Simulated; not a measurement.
# SiH2 (singlet): correlated methods under varied settings at scale of all distances = 1.102

What do other methods and options give for SiH2 (singlet) at this geometry, and how long do they take?

Computed with an electronic-structure code, Gaussian basis. Level: the settings change from run to run.

16 further runs of the same task are left out: 2 for a mislabelled method, 10 that didn't finish, 4 set aside as unsound or not needed.

## (1) What is computed

The geometry derives from a PBE0/def2-TZVP stationary point (not a proven minimum). All distances are scaled together.

3 atoms, charge 0, spin multiplicity 1.

Atoms are counted from 1 here; the program's logs count them from 0.

Bond lengths: Si1–H2 1.681 Å, Si1–H3 1.681 Å. Angles: H2–Si1–H3 91.2°.

Geometry (Å):

```xyz
3
charge 0, multiplicity 1
Si    0.0000   -0.0788    0.0000
H     0.0000    1.0974   -1.2012
H     0.0000    1.0974    1.2012
```

## (2) NEVPT4(SD)(4,7)/6-31++G**

in.yaml reads:

```yaml
crystal:
  periodic: [false, false, false]
  atoms:
    - {symbol: Si, position_ang: [0.000000, -0.078768, 0.000000]}
    - {symbol: H, position_ang: [0.000000, 1.097401, -1.201193]}
    - {symbol: H, position_ang: [0.000000, 1.097401, 1.201193]}
basis:
  gaussian: {orbitals: "6-31++G**"}
correlation: {method: fic_nevpt4_sd, electrons: outside_noble_gas, active_space: {window: {electrons: 4, orbitals: 7}}}
accuracy: high
```

Command:

```console
$ dft run in.yaml --threads 1 --pin off --events-out ev --progress --plain --max-ram 2393MiB
```

Log:

```text
Functional definition: HF
  name "HF"
  cite "Fock, Z. Phys. 61, 126 (1930) doi:10.1007/BF01340294"
  parent pbe
  exchange = exact_x
  correlation = 0
609 factors; integrals over basis functions are off by at most 3.5e-9 eV
mean field evaluation 1: about -7890.6356 eV, gradient 7.1e0 eV
mean field evaluation 2: about -7890.6382 eV, gradient 7.1e0 eV
mean field evaluation 4: about -7891.0006 eV, gradient 5.6e-1 eV
mean field evaluation 8: about -7891.0040 eV, gradient 7.4e-6 eV
mean field -7891.00398659 eV, -289.9890477927 hartree, gradient 6.1e-9 eV, S^2 0.000000; 0 other end points of the search recorded, 0 dependent functions left out; unrestricted orbitals would lower it
reference -7891.00398659 eV, -289.9890477927 hartree; 8, 8 occupied and 27, 27 virtual orbitals, 609 factors
state -7892.48896028 eV, -290.0436195691 hartree
state -7892.48896028 eV, -290.0436195691 hartree; corrected -7893.92443737 eV, -290.0963723794 hartree
Total energy: -7893.92443737 eV, -290.0963723794 hartree
```

It took 2.2 s on 1 thread of Arm Neoverse V1, shared host.

From the report: 261 determinants; active occupations 1.97, 1.91, 0.06, 0.04, 0.01, 0.01, 0.01.

## (3) BCCD(T)/def2-TZVP

in.yaml reads:

```yaml
crystal:
  periodic: [false, false, false]
  atoms:
    - {symbol: Si, position_ang: [0.000000, -0.078768, 0.000000]}
    - {symbol: H, position_ang: [0.000000, 1.097401, -1.201193]}
    - {symbol: H, position_ang: [0.000000, 1.097401, 1.201193]}
basis:
  gaussian: {orbitals: def2-TZVP}
magnetization: {spin_polarized: true, initial_magnetization: 0}
hamiltonian: {xc: {name: PBE0}}
correlation: {method: bccd_t, electrons: outside_noble_gas}
```

Launched as before.

Log:

```text
Functional definition: PBE0
  name "PBE0"
  cite "Adamo & Barone, J. Chem. Phys. 110, 6158 (1999) doi:10.1063/1.478522"
  cite "Perdew, Burke & Ernzerhof, Phys. Rev. Lett. 77, 3865 (1996) doi:10.1103/PhysRevLett.77.3865"
  parent pbe
  parameter a = 0.25
  parameter kappa = 0.804
  parameter beta = 0.06672455060314922
  exchange = (1 - a)*pbe_x(kappa = kappa, mu = beta*pi^2/3) + a*exact_x
  correlation = pbe_c(beta = beta)
318 factors; integrals over basis functions are off by at most 7.0e-4 eV
mean field evaluation 1: about -7903.9150 eV, gradient 6.1e0 eV
mean field evaluation 2: about -7903.9050 eV, gradient 6.1e0 eV
mean field evaluation 4: about -7904.2344 eV, gradient 7.0e-1 eV
mean field evaluation 8: about -7904.2370 eV, gradient 1.5e-3 eV
mean field evaluation 16: about -7903.6838 eV, gradient 3.2e0 eV
mean field evaluation 32: about -7904.2370 eV, gradient 1.6e-6 eV
mean field -7904.23696369 eV, -290.4753507315 hartree, gradient 1.6e-6 eV, S^2 0.000000; 2 other end points of the search recorded, 0 dependent functions left out
5 core orbitals not correlated: weight in the atoms' cores, before any rotation towards them, 1.000 or more for the frozen orbitals, at most 0.000 for the correlated occupied ones
reference -7891.41431204 eV, -290.0041269746 hartree; 3, 3 occupied and 41, 41 virtual orbitals, 318 factors
second order -2.92108773 eV of doubles, -0.10562713 eV of singles
cycle   1  -3.49638788 eV  change   -4.7e-1 eV  update   6.4e-2
cycle   2  -3.71034020 eV  change   -2.1e-1 eV  update   2.6e-2
cycle   3  -3.73710055 eV  change   -2.7e-2 eV  update   9.2e-3
cycle   4  -3.73891370 eV  change   -1.8e-3 eV  update   3.8e-3
cycle   5  -3.73853510 eV  change    3.8e-4 eV  update   1.3e-3
cycle   6  -3.73844162 eV  change    9.3e-5 eV  update   3.9e-4
cycle   7  -3.73856407 eV  change   -1.2e-4 eV  update   1.3e-4
cycle   8  -3.73855274 eV  change    1.1e-5 eV  update   3.9e-5
cycle   9  -3.73854460 eV  change    8.1e-6 eV  update   1.2e-5
cycle  10  -3.73854524 eV  change   -6.4e-7 eV  update   4.2e-6
perturbative correction -0.10905456 eV, -0.0040076810 hartree
Total energy: -7895.26191183 eV, -290.1455236591 hartree
```

Wall time 2.1 s (1 thread of Arm Neoverse V1, shared host).

From the report: ⟨S²⟩ of the determinant 0.000 (pure singlet: 0.00); correlation -3.8476 eV; largest double amplitude 0.09.

## (4) BCCD/def2-TZVP

in.yaml, as its differences from that of step 3:

```diff
@@ -9,3 +9,5 @@
 magnetization: {spin_polarized: true, initial_magnetization: 0}
-hamiltonian: {xc: {name: PBE0}}
-correlation: {method: bccd_t, electrons: outside_noble_gas}
+hamiltonian: {xc: {name: PBE}}
+correlation: {method: bccd, electrons: outside_noble_gas}
+scf: {lower_state_search: off}
+output: {forces: true}
```

The command is unchanged.

Log:

```text
Functional definition: PBE
  name "PBE"
  cite "Perdew, Burke & Ernzerhof, Phys. Rev. Lett. 77, 3865 (1996) doi:10.1103/PhysRevLett.77.3865"
  parent pbe
  parameter kappa = 0.804
  parameter beta = 0.06672455060314922
  exchange = pbe_x(kappa = kappa, mu = beta*pi^2/3)
  correlation = pbe_c(beta = beta)
these checks for a lower state are left out or cut short: starts, cluster_reference, orbital_swaps, neighbouring_geometries, increment
318 factors; integrals over basis functions are off by at most 7.0e-4 eV
mean field evaluation 1: about -7902.8635 eV, gradient 8.6e0 eV
mean field evaluation 2: about -7902.8467 eV, gradient 8.6e0 eV
mean field evaluation 4: about -7903.5013 eV, gradient 1.9e0 eV
mean field evaluation 8: about -7903.5313 eV, gradient 2.7e-2 eV
mean field evaluation 16: about -7903.5313 eV, gradient 9.2e-6 eV
mean field -7903.53131263 eV, -290.4494185334 hartree, gradient 9.2e-6 eV, S^2 0.000000; 0 other end points of the search recorded, 0 dependent functions left out
5 core orbitals not correlated: weight in the atoms' cores, before any rotation towards them, 1.000 or more for the frozen orbitals, at most 0.000 for the correlated occupied ones
reference -7891.23349620 eV, -289.9974821153 hartree; 3, 3 occupied and 41, 41 virtual orbitals, 318 factors
second order -2.96614402 eV of doubles, -0.18833853 eV of singles
cycle   1  -3.61207660 eV  change   -4.6e-1 eV  update   6.4e-2
cycle   2  -3.81806582 eV  change   -2.1e-1 eV  update   2.6e-2
cycle   3  -3.84678197 eV  change   -2.9e-2 eV  update   9.2e-3
cycle   4  -3.84904115 eV  change   -2.3e-3 eV  update   3.9e-3
cycle   5  -3.84872889 eV  change    3.1e-4 eV  update   1.3e-3
cycle   6  -3.84865520 eV  change    7.4e-5 eV  update   4.0e-4
cycle   7  -3.84877408 eV  change   -1.2e-4 eV  update   1.3e-4
cycle   8  -3.84875231 eV  change    2.2e-5 eV  update   3.7e-5
cycle   9  -3.84874486 eV  change    7.5e-6 eV  update   1.1e-5
cycle  10  -3.84874350 eV  change    1.4e-6 eV  update   4.0e-6
cycle  11  -3.84874396 eV  change   -4.6e-7 eV  update   1.3e-6
cycle  12  -3.84874375 eV  change    2.1e-7 eV  update   3.1e-7
cycle  13  -3.84874370 eV  change    5.3e-8 eV  update   8.0e-8
the calculation of the forces begins
Total energy: -7895.08223990 eV, -290.1389208375 hartree
Atom 0 at     0.000000    -0.078768     0.000000 Å, force    -0.000000     2.520352     0.000000 eV/Å
Atom 1 at     0.000000     1.097401    -1.201193 Å, force     0.000000    -1.260176     1.285776 eV/Å
Atom 2 at     0.000000     1.097401     1.201193 Å, force     0.000000    -1.260176    -1.285776 eV/Å
Dipole moment:    -0.000000    -0.070158    -0.000000 e Å
Checks for a lower state left out: starts, cluster_reference, orbital_swaps, neighbouring_geometries, increment
```

It took 3 s on 1 thread of Arm Neoverse V1, shared host.

From the report: ⟨S²⟩ of the determinant 0.000 (pure singlet: 0.00); correlation -3.8487 eV; largest double amplitude 0.09.

## (5) CCSDTQ on RHF/STO-3G

in.yaml reads:

```yaml
crystal:
  periodic: [false, false, false]
  atoms:
    - {symbol: Si, position_ang: [0.000000, -0.078768, 0.000000]}
    - {symbol: H, position_ang: [0.000000, 1.097401, -1.201193]}
    - {symbol: H, position_ang: [0.000000, 1.097401, 1.201193]}
basis:
  gaussian: {orbitals: STO-3G}
magnetization: {spin_polarized: false}
hamiltonian: {pseudopotentials: {relativity: scalar}}
correlation: {method: ccsdtq, electrons: outside_noble_gas, diis_vectors: 12}
```

Launched as before.

Log:

```text
Functional definition: HF
  name "HF"
  cite "Fock, Z. Phys. 61, 126 (1930) doi:10.1007/BF01340294"
  parent pbe
  exchange = exact_x
  correlation = 0
163 factors; integrals over basis functions are off by at most 2.6e-8 eV
mean field evaluation 1: about -7811.6642 eV, gradient 9.7e0 eV
mean field evaluation 2: about -7811.6704 eV, gradient 9.6e0 eV
mean field evaluation 4: about -7812.2250 eV, gradient 3.9e-1 eV
mean field evaluation 8: about -7812.2257 eV, gradient 2.7e-6 eV
mean field evaluation 16: about -7812.2272 eV, gradient 8.2e-3 eV
mean field -7812.22567216 eV, -287.0939981353 hartree, gradient 2.2e-6 eV, S^2 0.000000; 1 other end points of the search recorded, 0 dependent functions left out; unrestricted orbitals would lower it
5 core orbitals not correlated: weight in the atoms' cores, before any rotation towards them, 1.000 or more for the frozen orbitals, at most 0.000 for the correlated occupied ones
reference -7812.22567216 eV, -287.0939981353 hartree; 3, 3 occupied and 3, 3 virtual orbitals, 163 factors
second order -1.10752178 eV of doubles, -0.00000000 eV of singles
cycle   1  -1.50507848 eV  change   -4.0e-1 eV  update   6.6e-2
cycle   2  -1.78896363 eV  change   -2.8e-1 eV  update   3.0e-2
cycle   3  -1.79300369 eV  change   -4.0e-3 eV  update   5.0e-3
cycle   4  -1.79523718 eV  change   -2.2e-3 eV  update   1.6e-3
cycle   5  -1.79431356 eV  change    9.2e-4 eV  update   6.0e-4
cycle   6  -1.79463269 eV  change   -3.2e-4 eV  update   2.4e-4
cycle   7  -1.79459398 eV  change    3.9e-5 eV  update   6.1e-5
cycle   8  -1.79457645 eV  change    1.8e-5 eV  update   1.9e-5
cycle   9  -1.79458442 eV  change   -8.0e-6 eV  update   4.5e-6
cycle  10  -1.79458303 eV  change    1.4e-6 eV  update   1.3e-6
cycle  11  -1.79458375 eV  change   -7.1e-7 eV  update   3.7e-7
cycle  12  -1.79458381 eV  change   -6.8e-8 eV  update   1.1e-7
Total energy: -7814.02025598 eV, -287.1599478740 hartree
Relativity: scalar
```

Run time: 0.36 s. Hardware: 1 thread of Arm Neoverse V1, shared host.

From the report: correlation -1.7946 eV; T1 0.012; largest double amplitude 0.10.

## (6) MRCISD+Q(4,5)/6-31G

in.yaml reads:

```yaml
crystal:
  periodic: [false, false, false]
  atoms:
    - {symbol: Si, position_ang: [0.000000, -0.078768, 0.000000]}
    - {symbol: H, position_ang: [0.000000, 1.097401, -1.201193]}
    - {symbol: H, position_ang: [0.000000, 1.097401, 1.201193]}
basis:
  gaussian: {orbitals: 6-31G}
correlation: {method: fic_mrcisd_q, electrons: all, active_space: {window: {electrons: 4, orbitals: 5}}}
accuracy: high
```

The command is unchanged.

Log:

```text
Functional definition: HF
  name "HF"
  cite "Fock, Z. Phys. 61, 126 (1930) doi:10.1007/BF01340294"
  parent pbe
  exchange = exact_x
  correlation = 0
346 factors; integrals over basis functions are off by at most 3.7e-9 eV
mean field evaluation 1: about -7890.0451 eV, gradient 5.3e0 eV
mean field evaluation 2: about -7890.0456 eV, gradient 5.3e0 eV
mean field evaluation 4: about -7890.2411 eV, gradient 3.7e-1 eV
mean field evaluation 8: about -7890.2426 eV, gradient 2.0e-7 eV
mean field -7890.24262469 eV, -289.9610682590 hartree, gradient 6.3e-8 eV, S^2 0.000000; 0 other end points of the search recorded, 0 dependent functions left out; unrestricted orbitals would lower it
reference -7890.24262469 eV, -289.9610682590 hartree; 8, 8 occupied and 9, 9 virtual orbitals, 346 factors
state -7891.35008631 eV, -290.0017667225 hartree
contracted CI cycle   1: correlation 0.00000000 eV, 0.0000000000 hartree, residual 6.85e0 eV
contracted CI cycle   2: correlation -0.77607456 eV, -0.0285202142 hartree, residual 2.35e0 eV
contracted CI cycle   3: correlation -0.85899172 eV, -0.0315673635 hartree, residual 7.41e-1 eV
contracted CI cycle   4: correlation -0.87220591 eV, -0.0320529759 hartree, residual 3.97e-1 eV
contracted CI cycle   5: correlation -0.87645622 eV, -0.0322091720 hartree, residual 2.52e-1 eV
contracted CI cycle   6: correlation -0.87806661 eV, -0.0322683528 hartree, residual 1.30e-1 eV
contracted CI cycle   7: correlation -0.87843881 eV, -0.0322820307 hartree, residual 5.64e-2 eV
contracted CI cycle   8: correlation -0.87849395 eV, -0.0322840570 hartree, residual 2.09e-2 eV
contracted CI cycle   9: correlation -0.87850217 eV, -0.0322843593 hartree, residual 8.53e-3 eV
contracted CI cycle  10: correlation -0.87850337 eV, -0.0322844033 hartree, residual 3.06e-3 eV
contracted CI cycle  11: correlation -0.87850354 eV, -0.0322844096 hartree, residual 1.15e-3 eV
contracted CI cycle  12: correlation -0.87850356 eV, -0.0322844104 hartree, residual 3.93e-4 eV
contracted CI cycle  13: correlation -0.87850356 eV, -0.0322844105 hartree, residual 1.46e-4 eV
contracted CI cycle  14: correlation -0.87850356 eV, -0.0322844105 hartree, residual 6.00e-5 eV
contracted CI cycle  15: correlation -0.87850356 eV, -0.0322844105 hartree, residual 2.45e-5 eV
contracted CI cycle  16: correlation -0.87850356 eV, -0.0322844105 hartree, residual 1.09e-5 eV
state -7891.35008631 eV, -290.0017667225 hartree; corrected -7892.26068256 eV, -290.0352305177 hartree
Total energy: -7892.26068256 eV, -290.0352305177 hartree
```

It took 0.84 s on 1 thread of Arm Neoverse V1, shared host.

From the report: 100 determinants; active occupations 1.96, 1.95, 0.04, 0.04, 0.00.

## (7) All runs side by side

```
                                level         correlated  functions  energy (eV)    time
            NEVPT4(SD)(4,7)/6-31++G**  outside noble gas         35   -7893.9244   2.2 s
 BCCD(T)/def2-TZVP (on PBE0 orbitals)  outside noble gas         49   -7895.2619   2.1 s
     BCCD/def2-TZVP (on PBE orbitals)  outside noble gas         49   -7895.0822     3 s
CCSDTQ on RHF/STO-3G (relativity set)  outside noble gas         11   -7814.0203  0.36 s
                  MRCISD+Q(4,5)/6-31G                all         17   -7892.2607  0.84 s
```

## (8) What came out

```
quantity                                          value
    runs                                              5
quickest  CCSDTQ on RHF/STO-3G (relativity set), 0.36 s
 slowest          BCCD/def2-TZVP (on PBE orbitals), 3 s
```

In words: Total energies in different bases, with other cores or another treatment of relativity can't be set against each other. BCCD/def2-TZVP (on PBE orbitals) took 8 times as long as CCSDTQ on RHF/STO-3G (relativity set); the jobs differ in more than the method.
